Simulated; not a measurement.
With PBE+D3(BJ) (plane waves, PAW), Ca in the fcc (Cu type) structure (Fm-3m) relaxes to a = 5.435 Å. Ca has 12 nearest neighbours from 3.84 Å (cuboctahedral).

Electronic character: metallic (no gap).

The bulk modulus is 18.3 GPa. The relaxed-ion elastic constants in GPa are C11 = 23.3, C12 = 16.2, C44 = 16.9. The elastic constants imply a Debye temperature near 228 K.

Measured, for comparison: a (Å) 5.553 [static lattice; 0 K; as given in Gábor I. Csonka, John P. Perdew, Adrienn Ruzsinszky et al., Physical Review B (2009), arXiv:0903.4037] against 5.435; B₀ (GPa) 18.6 [static lattice; 0 K; sources disagree; as given in H. Levämäki, M. P. J. Punkkinen, K. Kokko et al., Physical Review B (2014), arXiv:1402.3671] against 18.3; C44 (GPa) 16.0 [temperature not stated; as given in Travis E. Jones, Mark E. Eberhart, Dennis P. Clougherty, Physical Review Letters (2010), arXiv:1012.0803] against 16.9. The calculation is for a static lattice.

The PBE+D3(BJ) relaxation kept the symmetry of its start. The pairwise dispersion correction was not fitted to metals. As this level gives no gap, shear constants depend on the k-mesh and smearing (Fermi–Dirac, 0.1 eV here).

Potentials: the earlier of the program's two PAW sets.
